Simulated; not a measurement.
InAs:
```xyz
2
Lattice="0.0000 3.0932 3.0932 3.0932 0.0000 3.0932 3.0932 3.0932 0.0000" Properties=species:S:1:pos:R:3 pbc="T T T"
As     4.6398     4.6398     4.6398
In     0.0000     0.0000     0.0000
```

Relaxed with PBE. Special points in fractions of this cell's reciprocal vectors: Γ (0.000, 0.000, 0.000); X (0.500, 0.000, 0.500); U (0.625, 0.250, 0.625); K (0.375, 0.375, 0.750); L (0.500, 0.500, 0.500); W (0.500, 0.250, 0.750).

Question: List the band energies nearest the Fermi level at these points for DFT-PBE with PAW potentials.

Answer: In eV from the Fermi level; about four levels below and three above (degenerate sets whole), none deeper than 8.9 eV; points with the same levels are listed once.

| k | below | above |
|---|---|---|
| Γ | -0.56 -0.02 -0.02 -0.02 | 3.87 3.87 3.87 |
| X | -5.56 -2.12 -2.12 | 1.65 2.03 8.74 |
| U | -5.44 -2.97 -1.77 | 2.11 4.10 7.01 |
| L | -5.44 -0.91 -0.91 | 0.80 4.63 4.63 |
| W | -5.44 -2.69 -2.59 | 3.90 4.26 4.80 |

Space group F-43m (zinc blende). The cell was relaxed with PBE under the symmetry of its start. The measured gap is 0.44 eV (E0, Γ; static lattice; as given in arXiv:2302.06325), which this level misses. The Fermi level of a semimetal is unsure by some 0.05 eV on such meshes. Scalar-relativistic: spin–orbit coupling is off unless named, which matters more the heavier the elements.

Potentials: the later of the program's two PAW sets.
